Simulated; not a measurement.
# SiH (sextet): wave-function methods side by side, cc-pVTZ, part 2 of 2

Gaussian basis; cc-pVTZ, core rule «outside noble gas», up to 5 orbitals frozen. The steps go on from the part before.

**9. CASSCF and MRCISD+Q, 5 electrons in 5 orbitals**

The input, in.yaml:

```yaml
crystal:
  periodic: [false, false, false]
  atoms:
    - {symbol: Si, position_ang: [0.000000, 0.000000, 0.000000]}
    - {symbol: H, position_ang: [0.000000, 0.000000, 1.499536]}
basis:
  gaussian: {orbitals: cc-pVTZ}
magnetization: {spin_polarized: false, initial_magnetization: 5}
correlation: {method: fic_mrcisd_q, electrons: outside_noble_gas, active_space: {window: {electrons: 5, orbitals: 5}, shells: [{species: H, l: s, shell: 1}, {species: Si, l: s, shell: 3}, {species: Si, l: p, shell: 3}]}}
```

Started as:

```sh
> dft run in.yaml --threads 1 --pin off --events-out ev --progress --plain --max-ram 2393MiB
```

Output, cut to the lines that bear on the results:

```text
Functional definition: HF
  name "HF"
  cite "Fock, Z. Phys. 61, 126 (1930) doi:10.1007/BF01340294"
  parent pbe
[...]
521 factors; integrals over basis functions are off by at most 2.3e-7 eV
[...]
a density is far from that of the atoms, so the factors are made again for it
536 factors; integrals over basis functions are off by at most 1.6e-7 eV
[...]
mean field -7866.36190801 eV, -289.0834681079 hartree, gradient 1.3e-6 eV, S^2 8.750000; 1 other end points of the search recorded, 0 dependent functions left out
reference -7866.36190801 eV, -289.0834681079 hartree; 10, 5 occupied and 38, 43 virtual orbitals, 536 factors
state -7866.36190801 eV, -289.0834681079 hartree
contracted CI cycle   1: correlation 0.00000000 eV, 0.0000000000 hartree, residual 6.27e0 eV
contracted CI cycle   2: correlation -0.88806894 eV, -0.0326359317 hartree, residual 1.40e0 eV
contracted CI cycle   3: correlation -0.92092495 eV, -0.0338433675 hartree, residual 3.25e-1 eV
contracted CI cycle   4: correlation -0.92329709 eV, -0.0339305424 hartree, residual 1.23e-1 eV
contracted CI cycle   5: correlation -0.92365560 eV, -0.0339437171 hartree, residual 4.86e-2 eV
contracted CI cycle   6: correlation -0.92370041 eV, -0.0339453639 hartree, residual 1.59e-2 eV
contracted CI cycle   7: correlation -0.92370440 eV, -0.0339455108 hartree, residual 4.86e-3 eV
contracted CI cycle   8: correlation -0.92370482 eV, -0.0339455259 hartree, residual 1.38e-3 eV
contracted CI cycle   9: correlation -0.92370485 eV, -0.0339455270 hartree, residual 3.38e-4 eV
state -7866.36190801 eV, -289.0834681079 hartree; corrected -7867.31258227 eV, -289.1184047424 hartree
Total energy: -7867.31258227 eV, -289.1184047424 hartree
Checks for a lower state left out: starts, orbital_swaps
```

It took 0.99 s on 1 thread of Arm Neoverse V1, shared host.

From the report: 1 determinant; active occupations 1.00, 1.00, 1.00, 1.00, 1.00.

**10. CASSCF and NEVPT4(SD), 5 electrons in 5 orbitals**

The input, in.yaml:

```yaml
crystal:
  periodic: [false, false, false]
  atoms:
    - {symbol: Si, position_ang: [0.000000, 0.000000, 0.000000]}
    - {symbol: H, position_ang: [0.000000, 0.000000, 1.499536]}
basis:
  gaussian: {orbitals: cc-pVTZ}
magnetization: {spin_polarized: false, initial_magnetization: 5}
correlation: {method: fic_nevpt4_sd, electrons: outside_noble_gas, active_space: {window: {electrons: 5, orbitals: 5}, shells: [{species: H, l: s, shell: 1}, {species: Si, l: s, shell: 3}, {species: Si, l: p, shell: 3}]}}
```

The command is unchanged.

Output, cut to the lines that bear on the results:

```text
Functional definition: HF
  name "HF"
  cite "Fock, Z. Phys. 61, 126 (1930) doi:10.1007/BF01340294"
  parent pbe
[...]
521 factors; integrals over basis functions are off by at most 2.3e-7 eV
[...]
a density is far from that of the atoms, so the factors are made again for it
536 factors; integrals over basis functions are off by at most 1.6e-7 eV
[...]
mean field -7866.36190801 eV, -289.0834681079 hartree, gradient 1.3e-6 eV, S^2 8.750000; 1 other end points of the search recorded, 0 dependent functions left out
reference -7866.36190801 eV, -289.0834681079 hartree; 10, 5 occupied and 38, 43 virtual orbitals, 536 factors
state -7866.36190801 eV, -289.0834681079 hartree
state -7866.36190801 eV, -289.0834681079 hartree; corrected -7867.21844141 eV, -289.1149451295 hartree
Total energy: -7867.21844141 eV, -289.1149451295 hartree
Checks for a lower state left out: starts, orbital_swaps
```

It took 0.9 s on 1 thread of Arm Neoverse V1, shared host.

From the report: 1 determinant; active occupations 1.00, 1.00, 1.00, 1.00, 1.00.

**11. CASSCF and NEVPT2, 5 electrons in 5 orbitals**

The input, in.yaml:

```yaml
crystal:
  periodic: [false, false, false]
  atoms:
    - {symbol: Si, position_ang: [0.000000, 0.000000, 0.000000]}
    - {symbol: H, position_ang: [0.000000, 0.000000, 1.499536]}
basis:
  gaussian: {orbitals: cc-pVTZ}
magnetization: {spin_polarized: false, initial_magnetization: 5}
correlation: {method: sc_nevpt2, electrons: outside_noble_gas, active_space: {window: {electrons: 5, orbitals: 5}, shells: [{species: H, l: s, shell: 1}, {species: Si, l: s, shell: 3}, {species: Si, l: p, shell: 3}]}}
```

Launched as before.

Output, cut to the lines that bear on the results:

```text
Functional definition: HF
  name "HF"
  cite "Fock, Z. Phys. 61, 126 (1930) doi:10.1007/BF01340294"
  parent pbe
[...]
521 factors; integrals over basis functions are off by at most 2.3e-7 eV
[...]
a density is far from that of the atoms, so the factors are made again for it
536 factors; integrals over basis functions are off by at most 1.6e-7 eV
[...]
mean field -7866.36190801 eV, -289.0834681079 hartree, gradient 1.3e-6 eV, S^2 8.750000; 1 other end points of the search recorded, 0 dependent functions left out
reference -7866.36190801 eV, -289.0834681079 hartree; 10, 5 occupied and 38, 43 virtual orbitals, 536 factors
state -7866.36190801 eV, -289.0834681079 hartree
state -7866.36190801 eV, -289.0834681079 hartree; corrected -7866.89790414 eV, -289.1031656024 hartree
Total energy: -7866.89790414 eV, -289.1031656024 hartree
Checks for a lower state left out: starts, orbital_swaps
```

It took 0.6 s on 1 thread of Arm Neoverse V1, shared host.

From the report: 1 determinant; active occupations 1.00, 1.00, 1.00, 1.00, 1.00.

**12. Full CI**

The input, in.yaml:

```yaml
crystal:
  periodic: [false, false, false]
  atoms:
    - {symbol: Si, position_ang: [0.000000, 0.000000, 0.000000]}
    - {symbol: H, position_ang: [0.000000, 0.000000, 1.499536]}
basis:
  gaussian: {orbitals: cc-pVTZ}
magnetization: {spin_polarized: false, initial_magnetization: 5}
correlation: {method: fci, electrons: outside_noble_gas}
```

The command is unchanged.

Output, cut to the lines that bear on the results:

```text
Functional definition: HF
  name "HF"
  cite "Fock, Z. Phys. 61, 126 (1930) doi:10.1007/BF01340294"
  parent pbe
[...]
521 factors; integrals over basis functions are off by at most 2.3e-7 eV
[...]
a density is far from that of the atoms, so the factors are made again for it
536 factors; integrals over basis functions are off by at most 1.6e-7 eV
[...]
mean field -7866.36190801 eV, -289.0834681079 hartree, gradient 1.3e-6 eV, S^2 8.750000; 1 other end points of the search recorded, 0 dependent functions left out
[...]
5 core orbitals not correlated: weight in the atoms' cores, before any rotation towards them, 1.000 or more for the frozen orbitals, at most 0.000 for the correlated occupied ones
reference -7866.36190801 eV, -289.0834681079 hartree; 5, 0 occupied and 38, 43 virtual orbitals, 536 factors
state -7867.31261412 eV, -289.1184059128 hartree
Total energy: -7867.31261412 eV, -289.1184059128 hartree
```

It took 23 s on 1 thread of Arm Neoverse V1, shared host; peak memory 0.44 GiB.

From the report: 241,788 determinants, symmetry A2.

**13. How many determinants matter**

Natural occupations of the FCI state about the gap (report; correlated orbitals 1 to 10): 0.997, 0.994, 0.984, 0.983, 0.983, 0.009, 0.009, 0.008, 0.008, 0.008. The count of effectively unpaired electrons, Σ n²(2 − n)², is 5.00; a single determinant of this spin has 5.

**14. The ladder**

The yardstick is full CI for this spin, exact in this basis with these frozen cores. Rows without a time come out of other runs: HF, MP2 and CCSD of CCSD(T), CCSDT of CCSDT(Q), CASSCF and MRCISD of the multireference runs. The times of RCCSD(T), UCCSD(T) include forces.

Differences are taken before rounding.

```
            method  energy from the lowest RHF (kcal/mol)  from FCI (kcal/mol)    time
               RHF                                   0.00               +21.92        
               UHF                                  -0.09               +21.83        
              RMP2                                 -15.59                +6.34        
              UMP2                                 -15.68                +6.25        
              CISD                                 -21.30                +0.62  0.75 s
             RCCSD                                 -21.44                +0.49        
             UCCSD                                 -21.53                +0.40        
          RCCSD(T)                                 -21.80                +0.13   1.3 s
          UCCSD(T)                                 -21.89                +0.04   1.2 s
           BCCD(T)                                 -21.80                +0.13  0.72 s
            RCCSDT                                 -21.91                +0.01        
            UCCSDT                                 -22.00                -0.08        
         RCCSDT(Q)                                 -21.92                +0.01     6 s
         UCCSDT(Q)                                 -22.01                -0.08   5.5 s
    CASSCF valence                                   0.00               +21.92        
    NEVPT2 valence                                 -12.36                +9.56   0.6 s
NEVPT4(SD) valence                                 -19.75                +2.17   0.9 s
    MRCISD valence                                 -21.30                +0.62        
  MRCISD+Q valence                                 -21.92                 0.00  0.99 s
               FCI                                 -21.92                    0    23 s
```

Among the levels timed on like hardware and quicker than the yardstick, those that no quicker one beats, quickest first: NEVPT2 valence (0.6 s, +9.56 kcal/mol); BCCD(T) (0.72 s, +0.13 kcal/mol); MRCISD+Q valence (0.99 s, 0.00 kcal/mol). Runs this short are mostly start-up, so their order is noise.

**15. What came out**

This closing draws on all 2 parts.

| quantity | value |
| --- | --- |
| FCI below the RHF energy | -0.9507 eV |
| RMP2 from FCI | +6.34 kcal/mol |
| UMP2 from FCI | +6.25 kcal/mol |
| RCCSD from FCI | +0.49 kcal/mol |
| RCCSD(T) from FCI | +0.13 kcal/mol |
| UCCSD(T) from FCI | +0.04 kcal/mol |
| RCCSDT(Q) from FCI | +0.01 kcal/mol |
| UCCSDT(Q) from FCI | -0.08 kcal/mol |
| NEVPT2 valence from FCI | +9.56 kcal/mol |
| NEVPT4(SD) valence from FCI | +2.17 kcal/mol |
| MRCISD+Q valence from FCI | 0.00 kcal/mol |
| levels within 1 kcal/mol (43 meV) | CISD, RCCSD, UCCSD, RCCSD(T), UCCSD(T), BCCD(T), RCCSDT, UCCSDT, RCCSDT(Q), UCCSDT(Q), MRCISD valence, MRCISD+Q valence |
| T1 diagnostic | 0.011 |
| effectively unpaired electrons | 5.00 |

**Reading.** RCCSD(T) misses by +0.13 kcal/mol, 0.6 % of the correlation energy. UCCSDT, UCCSDT(Q) fall below full CI: unrestricted runs freeze a spin-polarised core, another one than full CI's, and coupled cluster isn't variational. One determinant dominates. Of the multireference levels listed MRCISD+Q valence comes nearest in total energy (0.00 kcal/mol), which doesn't show that its space is the better one. These misses are within one basis, not against nature; the frozen cores of restricted and unrestricted runs differ, which can shift their rows.
